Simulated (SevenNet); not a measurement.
Spinel CdIn2S4, treated with the machine-learned potential SevenNet-0 (trained on PBE and PBE+U data).

A third-order Birch–Murnaghan fit to the energies gives V0 = 23.937 Å³/atom, B0 = 61.7 GPa, B′ = 4.4.

```json
[
 {"V (Å³/atom)": "22.505", "P (GPa)": "4.35"},
 {"V (Å³/atom)": "22.864", "P (GPa)": "3.13"},
 {"V (Å³/atom)": "23.223", "P (GPa)": "2.00"},
 {"V (Å³/atom)": "23.582", "P (GPa)": "…"},
 {"V (Å³/atom)": "23.941", "P (GPa)": "-0.01"},
 {"V (Å³/atom)": "24.300", "P (GPa)": "…"},
 {"V (Å³/atom)": "24.659", "P (GPa)": "-1.72"},
 {"V (Å³/atom)": "25.018", "P (GPa)": "-2.48"},
 {"V (Å³/atom)": "25.378", "P (GPa)": "-3.17"}
]
```

Question: Estimate the withheld pressures from this fit; the answers are the runs' own values.

Answer: 
- 23.582, P (GPa): 0.95
- 24.300, P (GPa): -0.90

The formula P = (3/2) B0 (x^(7/3) − x^(5/3)) [1 + (3/4)(B′ − 4)(x^(2/3) − 1)] with x = V0/V meets the computed pressures within 0.02 GPa when these rounded values are put in.

Shape and atoms are relaxed at each volume.

Measured, for comparison: bulk modulus 78 GPa (temperature not stated, no zero-point or thermal correction, high-pressure X-ray diffraction (their note d); as tabulated in Krasnenko and Brik (2014), arXiv:1310.3228); equilibrium volume per atom 22.73 Å³/atom (temperature not stated, no zero-point or thermal correction; as tabulated in Krasnenko and Brik (2014), arXiv:1310.3228). Computed (rounded) less measured: bulk modulus -21 %, equilibrium volume per atom +5.3 %.

A machine-learned potential is trained on density-functional data: it inherits that level's misses and adds fitting errors of its own.

Note: this model's volume lies 5 % above that of the starting cell (a measured, published or database cell).

Computed values are for the static lattice.
